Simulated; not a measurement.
**CH4Si (singlet): one geometry, many settings at scale of all distances = 1.317**

Aim: run CH4Si (singlet) at one geometry under a spread of methods and options, and see what each costs and gives.

Program: an electronic-structure code, Gaussian basis. Level of theory: the settings change from run to run. These are calculated values, not measurements.

21 further runs of the same task are left out: 1 for a mislabelled method, 18 that didn't finish, 2 set aside as unsound or not needed.

### Step 1. What is computed

The geometry derives from a PBE0/def2-TZVP stationary point (not a proven minimum). All distances are scaled together.

6 atoms, charge 0, spin multiplicity 1.

Atoms are counted from 1 here; the program's logs count them from 0.

No contacts short enough for the rule that draws bonds.

### Step 2. HF/cc-pVDZ

The input, in.yaml:

```yaml
crystal:
  periodic: [false, false, false]
  atoms:
    - {symbol: Si, position_ang: [0.000000, 0.000000, 0.697864]}
    - {symbol: C, position_ang: [0.000000, 0.000000, -1.539429]}
    - {symbol: H, position_ang: [0.000000, 1.638949, 1.748486]}
    - {symbol: H, position_ang: [0.000000, -1.638949, 1.748486]}
    - {symbol: H, position_ang: [0.000000, 1.208308, -2.299230]}
    - {symbol: H, position_ang: [0.000000, -1.208308, -2.299230]}
basis:
  gaussian: {orbitals: cc-pVDZ, fitting: {mean_field: def2-universal-jkfit}}
magnetization: {spin_polarized: false}
hamiltonian: {xc: hf}
output: {orbitals: {seedname: orbitals}}
```

Started as:

```console
dft run in.yaml --threads 1 --pin off --events-out ev --progress --plain --max-ram 2393MiB
```

The log of the run:

```text
Functional definition: HF
  name "HF"
  cite "Fock, Z. Phys. 61, 126 (1930) doi:10.1007/BF01340294"
  parent pbe
  exchange = exact_x
  correlation = 0
275 factors; integrals over basis functions are off by at most 5.1e-1 eV
mean field evaluation 1: about -8944.4725 eV, gradient 2.0e1 eV
mean field evaluation 2: about -8944.6417 eV, gradient 2.1e1 eV
mean field evaluation 4: about -8946.1726 eV, gradient 5.0e-1 eV
mean field evaluation 8: about -8946.1800 eV, gradient 1.5e-5 eV
mean field evaluation 16: about -8912.2997 eV, gradient 4.1e1 eV
mean field -8946.17998530 eV, -328.7660505212 hartree, gradient 1.5e-5 eV, S^2 0.000000; 0 other end points of the search recorded, 0 dependent functions left out
reference -8946.17998530 eV, -328.7660505212 hartree; 12, 12 occupied and 40, 40 virtual orbitals, 275 factors
Total energy: -8946.17998530 eV, -328.7660505212 hartree
```

Wall time 0.18 s (1 thread of Arm Neoverse V1, shared host).

### Step 3. CCSD on UHF/cc-pVDZ

in.yaml: that of step 2 with these lines changed.

```diff
@@ -10,5 +10,5 @@
 basis:
-  gaussian: {orbitals: cc-pVDZ, fitting: {mean_field: def2-universal-jkfit}}
-magnetization: {spin_polarized: false}
-hamiltonian: {xc: hf}
-output: {orbitals: {seedname: orbitals}}
+  gaussian: {orbitals: cc-pVDZ}
+magnetization: {spin_polarized: true, initial_magnetization: 0}
+correlation: {method: ccsd, electrons: all}
+scf: {lower_state_search: off}
```

The command is unchanged.

The log of the run, cut to the lines that bear on the results:

```text
Functional definition: HF
  name "HF"
  cite "Fock, Z. Phys. 61, 126 (1930) doi:10.1007/BF01340294"
  parent pbe
[...]
494 factors; integrals over basis functions are off by at most 1.1e-3 eV
[...]
mean field -8946.17710044 eV, -328.7659445046 hartree, gradient 1.9e-6 eV, S^2 0.000000; 0 other end points of the search recorded, 0 dependent functions left out
reference -8946.17710044 eV, -328.7659445046 hartree; 12, 12 occupied and 40, 40 virtual orbitals, 494 factors
second order -8.24269314 eV of doubles, -0.00000000 eV of singles
cycle   1  -8.41970527 eV  change   -3.1e-1 eV  update   1.3e-1
[...]
cycle  11  -9.24706899 eV  change   -7.3e-6 eV  update   1.5e-5
WARN: these amplitudes may be one of several solutions (largest doubles amplitude 0.28, level shift 0.35 eV)
Total energy: -8955.42416944 eV, -329.1057680223 hartree
Checks for a lower state left out: stability, starts, cluster_reference, orbital_swaps, neighbouring_geometries, increment
```

Wall time 1.9 s (1 thread of Arm Neoverse V1, shared host).

From the report: ⟨S²⟩ of the determinant 0.000 (pure singlet: 0.00); correlation -9.2471 eV; T1 0.017; largest double amplitude 0.28. The report flags that the cluster equations may have other roots.

### Step 4. BCCD/cc-pVDZ

in.yaml: that of step 3 with these lines changed.

```diff
@@ -11,4 +11,6 @@
   gaussian: {orbitals: cc-pVDZ}
-magnetization: {spin_polarized: true, initial_magnetization: 0}
-correlation: {method: ccsd, electrons: all}
-scf: {lower_state_search: off}
+magnetization: {spin_polarized: false}
+hamiltonian: {xc: {name: PBE}}
+correlation: {method: bccd, electrons: outside_noble_gas}
+scf: {omitted_lower_state_checks: [cluster_reference]}
+output: {forces: true}
```

The command is unchanged.

The log of the run, cut to the lines that bear on the results:

```text
Functional definition: PBE
  name "PBE"
  cite "Perdew, Burke & Ernzerhof, Phys. Rev. Lett. 77, 3865 (1996) doi:10.1103/PhysRevLett.77.3865"
  parent pbe
[...]
494 factors; integrals over basis functions are off by at most 1.1e-3 eV
[...]
mean field -8966.29043505 eV, -329.5050959183 hartree, gradient 2.2e-6 eV, S^2 0.000000; 3 other end points of the search recorded, 0 dependent functions left out; unrestricted orbitals would lower it
6 core orbitals not correlated: weight in the atoms' cores, before any rotation towards them, 1.000 or more for the frozen orbitals, at most 0.000 for the correlated occupied ones
reference -8945.44382221 eV, -328.7389970267 hartree; 6, 6 occupied and 40, 40 virtual orbitals, 494 factors
second order -8.79702474 eV of doubles, -0.53173246 eV of singles
cycle   1  -8.84384977 eV  change   -8.2e-2 eV  update   1.3e-1
[...]
cycle  14  -9.66455386 eV  change    3.1e-6 eV  update   2.6e-6
WARN: these amplitudes may be one of several solutions (largest doubles amplitude 0.28, level shift 1.23 eV)
[...]
Total energy: -8955.10837607 eV, -329.0941628301 hartree
Atom 0 at     0.000000     0.000000     0.697864 Å, force    -0.000000     0.000000    -1.780760 eV/Å
Atom 1 at     0.000000     0.000000    -1.539429 Å, force    -0.000000     0.000000     0.043838 eV/Å
Atom 2 at     0.000000     1.638949     1.748486 Å, force    -0.000000    -2.703262    -1.815003 eV/Å
Atom 3 at     0.000000    -1.638949     1.748486 Å, force     0.000000     2.703262    -1.815003 eV/Å
Atom 4 at     0.000000     1.208308    -2.299230 Å, force    -0.000000    -4.036744     2.683463 eV/Å
Atom 5 at     0.000000    -1.208308    -2.299230 Å, force    -0.000000     4.036744     2.683463 eV/Å
Dipole moment:     0.000000    -0.000000     0.036008 e Å
Checks for a lower state left out: cluster_reference
```

It took 4.5 s on 1 thread of Arm Neoverse V1, shared host.

From the report: correlation -9.6646 eV; largest double amplitude 0.28. The report flags that the cluster equations may have other roots.

### Step 5. BCCD on RHF/STO-3G

in.yaml: that of step 4 with these lines changed.

```diff
@@ -10,7 +10,5 @@
 basis:
-  gaussian: {orbitals: cc-pVDZ}
+  gaussian: {orbitals: STO-3G, point_charges: [{charge: 1.00, position_ang: [2.596, 0.496, 0.029]}]}
 magnetization: {spin_polarized: false}
-hamiltonian: {xc: {name: PBE}}
-correlation: {method: bccd, electrons: outside_noble_gas}
-scf: {omitted_lower_state_checks: [cluster_reference]}
+correlation: {method: bccd, electrons: valence}
 output: {forces: true}
```

The command is unchanged.

The log of the run, cut to the lines that bear on the results:

```text
Functional definition: HF
  name "HF"
  cite "Fock, Z. Phys. 61, 126 (1930) doi:10.1007/BF01340294"
  parent pbe
[...]
210 factors; integrals over basis functions are off by at most 1.7e-5 eV
[...]
mean field -8837.33423293 eV, -324.7660428999 hartree, gradient 7.8e-6 eV, S^2 0.000000; 2 other end points of the search recorded, 0 dependent functions left out; unrestricted orbitals would lower it
[...]
determinant -8837.33423293 eV, -324.7660428999 hartree, with singles and doubles -8845.63920271 eV, -325.0712449101 hartree
determinant -8834.61958125 eV, -324.6662812906 hartree, with singles and doubles -8840.23262270 eV, -324.8725567593 hartree
[...]
unrestricted determinant -8840.57661728 eV, -324.8851983271 hartree, S^2 1.6029
6 core orbitals not correlated: weight in the atoms' cores, before any rotation towards them, 1.000 or more for the frozen orbitals, at most 0.000 for the correlated occupied ones
[...]
second order -6.26493980 eV of doubles, -0.00000000 eV of singles
cycle   1  -6.77994781 eV  change   -6.6e-1 eV  update   1.8e-1
[...]
cycle  17  -8.33904289 eV  change    1.2e-6 eV  update   1.1e-6
WARN: the results are in doubt because among natural orbitals full CI differs from the method by -0.088 eV
[...]
Total energy: -8845.67327581 eV, -325.0724970735 hartree
Atom 0 at     0.000000     0.000000     0.697864 Å, force    -0.145175    -0.086514    -0.884513 eV/Å
Atom 1 at     0.000000     0.000000    -1.539429 Å, force     0.043394     0.045461    -0.001153 eV/Å
Atom 2 at     0.000000     1.638949     1.748486 Å, force     0.059487    -3.707460    -2.620879 eV/Å
Atom 3 at     0.000000    -1.638949     1.748486 Å, force     0.048050     3.735521    -2.572648 eV/Å
Atom 4 at     0.000000     1.208308    -2.299230 Å, force     0.038188    -4.763918     3.061088 eV/Å
Atom 5 at     0.000000    -1.208308    -2.299230 Å, force     0.050337     4.793357     3.089893 eV/Å
Dipole moment:    -0.095349    -0.046018     0.016637 e Å
In doubt: among natural orbitals full CI differs from the method by -0.088 eV
```

Wall time 0.6 s (1 thread of Arm Neoverse V1, shared host).

From the report: correlation -8.3390 eV; largest double amplitude 0.33. Mind the lines of doubt at the end of the log.

### Step 6. CCSDT on UHF/STO-3G

in.yaml: that of step 5 with these lines changed.

```diff
@@ -10,5 +10,5 @@
 basis:
-  gaussian: {orbitals: STO-3G, point_charges: [{charge: 1.00, position_ang: [2.596, 0.496, 0.029]}]}
-magnetization: {spin_polarized: false}
-correlation: {method: bccd, electrons: valence}
+  gaussian: {orbitals: STO-3G, fitting: {mean_field: def2-universal-jkfit}}
+magnetization: {spin_polarized: true, initial_magnetization: 0}
+correlation: {method: ccsdt, electrons: outside_noble_gas}
 output: {forces: true}
```

Same command.

The log of the run, cut to the lines that bear on the results:

```text
Functional definition: HF
  name "HF"
  cite "Fock, Z. Phys. 61, 126 (1930) doi:10.1007/BF01340294"
  parent pbe
[...]
275 factors; integrals over basis functions are off by at most 7.5e-3 eV
[...]
mean field -8840.50547033 eV, -324.8825837249 hartree, gradient 2.9e-6 eV, S^2 1.575793; 22 other end points of the search recorded, 0 dependent functions left out
determinant -8840.50547033 eV, -324.8825837249 hartree, with singles and doubles -8845.34313003 eV, -325.0603644397 hartree
determinant -8839.62761350 eV, -324.8503230812 hartree, with singles and doubles -8843.93841860 eV, -325.0087422469 hartree
determinant -8837.13444101 eV, -324.7587006821 hartree, with singles and doubles -8840.68738509 eV, -324.8892689688 hartree
determinant -8835.35485915 eV, -324.6933022553 hartree, with singles and doubles -8840.25238665 eV, -324.8732830713 hartree
determinant -8840.40289610 eV, -324.8788141913 hartree, with singles and doubles -8845.39190788 eV, -325.0621569928 hartree
[...]
second order -2.47938819 eV of doubles, -0.00000000 eV of singles
cycle   1  -3.34337548 eV  change   -8.6e-1 eV  update   1.2e-1
[...]
cycle  37  -5.28727876 eV  change   -2.3e-7 eV  update   1.2e-7
WARN: these amplitudes may be one of several solutions (largest doubles amplitude 0.57, level shift 0.00 eV)
[...]
WARN: the results are in doubt because the forces break the atoms' symmetry
Total energy: -8845.79274910 eV, -325.0768876357 hartree
Atom 0 at     0.000000     0.000000     0.697864 Å, force    -0.000000     0.195701    -1.139130 eV/Å
Atom 1 at     0.000000     0.000000    -1.539429 Å, force     0.000000    -0.007644     0.023231 eV/Å
Atom 2 at     0.000000     1.638949     1.748486 Å, force    -0.000000    -3.708296    -2.526746 eV/Å
Atom 3 at     0.000000    -1.638949     1.748486 Å, force     0.000000     3.497168    -2.376137 eV/Å
Atom 4 at     0.000000     1.208308    -2.299230 Å, force     0.000000    -4.745778     2.998210 eV/Å
Atom 5 at     0.000000    -1.208308    -2.299230 Å, force    -0.000000     4.768849     3.020572 eV/Å
Dipole moment:    -0.000000    -0.009417     0.073174 e Å
In doubt: the forces break the atoms' symmetry
```

Wall time 3.7 s (1 thread of Arm Neoverse V1, shared host).

From the report: ⟨S²⟩ of the determinant 1.576 (pure singlet: 0.00); correlation -5.2873 eV; T1 0.105; largest double amplitude 0.57. The determinant is far from a pure spin state, so its energy mixes those of several spin states (harmless only where they are near-degenerate, as at dissociation). The program marks this result as in doubt; its last lines say why.

### Step 7. CCSD/def2-SVP

in.yaml: that of step 6 with these lines changed.

```diff
@@ -10,5 +10,7 @@
 basis:
-  gaussian: {orbitals: STO-3G, fitting: {mean_field: def2-universal-jkfit}}
+  gaussian: {orbitals: def2-SVP}
 magnetization: {spin_polarized: true, initial_magnetization: 0}
-correlation: {method: ccsdt, electrons: outside_noble_gas}
-output: {forces: true}
+hamiltonian: {xc: {name: PBE}}
+correlation: {method: ccsd, electrons: valence}
+accuracy: high
+scf: {lower_state_search: full}
```

Launched as before.

The log of the run, cut to the lines that bear on the results:

```text
Functional definition: PBE
  name "PBE"
  cite "Perdew, Burke & Ernzerhof, Phys. Rev. Lett. 77, 3865 (1996) doi:10.1103/PhysRevLett.77.3865"
  parent pbe
[...]
1068 factors; integrals over basis functions are off by at most 3.8e-9 eV
[...]
mean field -8962.95107597 eV, -329.3823767354 hartree, gradient 2.3e-8 eV, S^2 0.283809; 12 other end points of the search recorded, 0 dependent functions left out
6 core orbitals not correlated: weight in the atoms' cores, before any rotation towards them, 1.000 or more for the frozen orbitals, at most 0.000 for the correlated occupied ones
reference -8942.60842940 eV, -328.6347982627 hartree; 6, 6 occupied and 40, 40 virtual orbitals, 1068 factors
second order -7.70365580 eV of doubles, -0.62676647 eV of singles
cycle   1  -8.05640604 eV  change    2.7e-1 eV  update   1.5e-1
[...]
cycle  32  -8.85492397 eV  change    1.0e-9 eV  update  8.8e-10
Total energy: -8951.46335337 eV, -328.9602107165 hartree
```

Run time: 21 s. Hardware: 1 thread of Arm Neoverse V1, shared host.

From the report: ⟨S²⟩ of the determinant 0.284 (pure singlet: 0.00); correlation -8.8549 eV; T1 0.022; largest double amplitude 0.25. The orbitals are Kohn-Sham ones, so correlation energy and T1 don't compare with those on Hartree-Fock orbitals.

### Step 8. All runs side by side

 † marks a result that the program doubts.

```csv
level,correlated,functions,energy (eV),time
HF/cc-pVDZ,,52,-8946.1800,0.18 s
CCSD on UHF/cc-pVDZ †,all,52,-8955.4242,1.9 s
BCCD/cc-pVDZ (on PBE orbitals) †,outside noble gas,52,-8955.1084,4.5 s
BCCD on RHF/STO-3G (beside a point charge) †,valence,18,-8845.6733,0.6 s
CCSDT on UHF/STO-3G †,outside noble gas,18,-8845.7927,3.7 s
CCSD/def2-SVP (on PBE orbitals),valence,52,-8951.4634,21 s
```

### Step 9. What came out

| quantity | value |
| --- | --- |
| runs | 6 |
| quickest | HF/cc-pVDZ, 0.18 s |
| slowest | CCSD/def2-SVP (on PBE orbitals), 21 s |

Total energies in different bases, with other cores or another treatment of relativity can't be set against each other. CCSD/def2-SVP (on PBE orbitals) took 114 times as long as HF/cc-pVDZ; the jobs differ in more than the method.
